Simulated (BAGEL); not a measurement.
# HF/3-21G (density fitting with cc-pvqz-jkfit) run of C3H4 (cyclopropene)

Aim: the vertical ionisation energy of C3H4 (cyclopropene) at HF/3-21G (density fitting with cc-pvqz-jkfit), from 2 runs. 

The results are computed with BAGEL 1.2.2.

**What was measured.**

From NIST CCCBDB, for the gas: dipole moment 0.45 D.

How close the calculation comes is told below.

**1. Starting point**

C3H4 has 7 atoms, charge 0, and is taken as a singlet. As SMILES, `C1=CC1`. Geometry: relaxed at PBE0-D4/def2-TZVP.

Bond lengths: C1–C2 1.287 Å, C1–C3 1.498 Å, C2–C3 1.498 Å, C1–H4 1.076 Å, C2–H5 1.076 Å, C3–H6 1.091 Å, C3–H7 1.091 Å. Some angles: C1–C2–C3 64.6°, C2–C1–C3 64.6°, C1–C3–C2 50.9°, C1–C2–H5 149.8°, C3–C2–H5 145.6°, C2–C1–H4 149.8°, C3–C1–H4 145.6°, C1–C3–H6 119.6°, C1–C3–H7 119.6°, C2–C3–H6 119.6°.

**2. The energy at HF/3-21G (density fitting with cc-pvqz-jkfit)**

input.json

```json
{ "bagel" : [

{
  "title" : "molecule",
  "basis" : "3-21g",
  "df_basis" : "cc-pvqz-jkfit",
  "angstrom" : true,
  "geometry" : [
    { "atom" : "C", "xyz" : [      -0.752090,      -0.248530,      -0.376670 ] },
    { "atom" : "C", "xyz" : [       0.214970,       0.558440,      -0.641260 ] },
    { "atom" : "C", "xyz" : [       0.341100,      -0.196810,       0.646440 ] },
    { "atom" : "H", "xyz" : [      -1.695090,      -0.691520,      -0.647080 ] },
    { "atom" : "H", "xyz" : [       0.670660,       1.282600,      -1.294370 ] },
    { "atom" : "H", "xyz" : [       0.170440,       0.318020,       1.592540 ] },
    { "atom" : "H", "xyz" : [       1.050010,      -1.022200,       0.720390 ] }
  ]
},

{
  "title" : "hf"
},

{
  "title" : "print",
  "file" : "orbitals.molden",
  "orbitals" : true
}

]}
```

Command:

```bash
$ BAGEL_NUM_THREADS=1 BAGEL input.json > input.out
```

What it wrote:

```text
* using 1 threads per process

  ===============================================================
  ===============================================================

  *** Geometry ***

  { "atom" : "C", "xyz" : [     -1.421244,     -0.469654,     -0.711803 ] },
  { "atom" : "C", "xyz" : [      0.406234,      1.055299,     -1.211806 ] },
  { "atom" : "C", "xyz" : [      0.644586,     -0.371917,      1.221595 ] },
  { "atom" : "H", "xyz" : [     -3.203256,     -1.306783,     -1.222804 ] },
  { "atom" : "H", "xyz" : [      1.267364,      2.423763,     -2.446005 ] },
  { "atom" : "H", "xyz" : [      0.322085,      0.600971,      3.009464 ] },
  { "atom" : "H", "xyz" : [      1.984231,     -1.931678,      1.361340 ] },

  Number of auxiliary basis functions:      522

  Since a DF basis is specified, we compute 2- and 3-index integrals:
    o Being stored without compression. Storage requirement is 0.005 GB

  Number of basis functions:       35
  Number of electrons      :       22

    * METHOD: MOLECULE                             0.19

  *** RHF ***

  === Nuclear Repulsion ===
    64.1124937117

      * DIIS with orbital gradients will be used.

  === RHF iteration (3-21g) ===
      0       -115.11513614          0.02087988           0.01
      1       -115.15701266          0.00502744           0.01
      2       -115.16021300          0.00190596           0.01
      3       -115.16058935          0.00017938           0.01
      4       -115.16059433          0.00005451           0.01
      5       -115.16059483          0.00000669           0.01
      6       -115.16059485          0.00000192           0.01
      7       -115.16059485          0.00000024           0.01
      8       -115.16059485          0.00000006           0.01
      9       -115.16059485          0.00000002           0.01
     10       -115.16059485          0.00000000           0.01
    * SCF iteration converged.

    * Permanent dipole moment:
           (    0.095935,    -0.055356,     0.181809) a.u.

    * METHOD: HF                                   0.21

    * METHOD: PRINT                                0.00

  ===============================================================
```

It took 0.52 s on 1 thread of Arm Neoverse V1, shared host.

**3. The doublet cation, same level**

calc.json

```json
{ "bagel": [

{
  "title": "molecule",
  "basis": "3-21g",
  "df_basis": "cc-pvqz-jkfit",
  "angstrom": "true",
  "geometry": [
    { "atom": "C", "xyz": [      -0.752090,      -0.248530,      -0.376670 ] },
    { "atom": "C", "xyz": [       0.214970,       0.558440,      -0.641260 ] },
    { "atom": "C", "xyz": [       0.341100,      -0.196810,       0.646440 ] },
    { "atom": "H", "xyz": [      -1.695090,      -0.691520,      -0.647080 ] },
    { "atom": "H", "xyz": [       0.670660,       1.282600,      -1.294370 ] },
    { "atom": "H", "xyz": [       0.170440,       0.318020,       1.592540 ] },
    { "atom": "H", "xyz": [       1.050010,      -1.022200,       0.720390 ] }
  ]
},

{
  "title": "uhf",
  "charge": 1,
  "nopen": 1
},

{
  "title": "print",
  "file": "orbitals.molden",
  "orbitals": "true"
}

]}
```

Command:

```bash
$ BAGEL_NUM_THREADS=1 BAGEL calc.json > calc.out
```

What it wrote:

```text
* using 1 threads per process

  ===============================================================
  ===============================================================

  *** Geometry ***

  { "atom" : "C", "xyz" : [     -1.421244,     -0.469654,     -0.711803 ] },
  { "atom" : "C", "xyz" : [      0.406234,      1.055299,     -1.211806 ] },
  { "atom" : "C", "xyz" : [      0.644586,     -0.371917,      1.221595 ] },
  { "atom" : "H", "xyz" : [     -3.203256,     -1.306783,     -1.222804 ] },
  { "atom" : "H", "xyz" : [      1.267364,      2.423763,     -2.446005 ] },
  { "atom" : "H", "xyz" : [      0.322085,      0.600971,      3.009464 ] },
  { "atom" : "H", "xyz" : [      1.984231,     -1.931678,      1.361340 ] },

  Number of auxiliary basis functions:      522

  Since a DF basis is specified, we compute 2- and 3-index integrals:
    o Being stored without compression. Storage requirement is 0.005 GB

  Number of basis functions:       35
  Number of electrons      :       22

    * METHOD: MOLECULE                             0.19

  *** Open-shell HF ***

  === Nuclear Repulsion ===
    64.1124937117

      * DIIS with orbital gradients will be used.

  === UHF iteration (3-21g) ===
      0       -114.78265375          0.03668278           0.03
      1       -114.83229069          0.01075080           0.03
      2       -114.83756904          0.00453459           0.03
      3       -114.83896120          0.00248668           0.03
      4       -114.83958518          0.00112456           0.03
      5       -114.83982960          0.00027951           0.03
      6       -114.83984819          0.00003883           0.03
      7       -114.83985121          0.00001454           0.03
      8       -114.83985289          0.00000498           0.03
      9       -114.83985353          0.00000128           0.03
     10       -114.83985364          0.00000081           0.03
     11       -114.83985368          0.00000061           0.03
     12       -114.83985372          0.00000039           0.03
     13       -114.83985374          0.00000010           0.03
     14       -114.83985374          0.00000004           0.03
     15       -114.83985374          0.00000002           0.03
     16       -114.83985374          0.00000001           0.03
     17       -114.83985374          0.00000001           0.03
    * SCF iteration converged.

    * S^2 (UHF) is 0.7590

    * Permanent dipole moment:
           (    0.158022,    -0.091178,     0.299482) a.u.

    * METHOD: UHF                                  0.55

    * METHOD: PRINT                                0.00

  ===============================================================
```

It took 0.87 s on 1 thread of Arm Neoverse V1, shared host.

**4. Summary of results**

Level: HF/3-21G (density fitting with cc-pvqz-jkfit).

| quantity | value |
| --- | --- |
| singlet C3H4: total energy | -115.16059 Eh |
| singlet C3H4: dipole moment | 0.54 D |
| singlet C3H4: HOMO energy | -9.70 eV |
| singlet C3H4: LUMO energy | 4.92 eV |
| singlet C3H4: HOMO–LUMO gap | 14.62 eV |
| doublet cation: total energy | -114.83985 Eh |
| doublet cation: ⟨S²⟩ | 0.759 |
| vertical ionisation energy (to the doublet cation) | 8.728 eV |

What this shows: The vertical ionisation energy comes to 8.73 eV (842 kJ/mol). −ε(HOMO) before ionisation, 9.70 eV, is 0.98 eV above this ionisation energy. At HF/3-21G: The measured dipole moment is 0.45 D (NIST CCCBDB); the computed value is 0.09 D (20 %) too high.
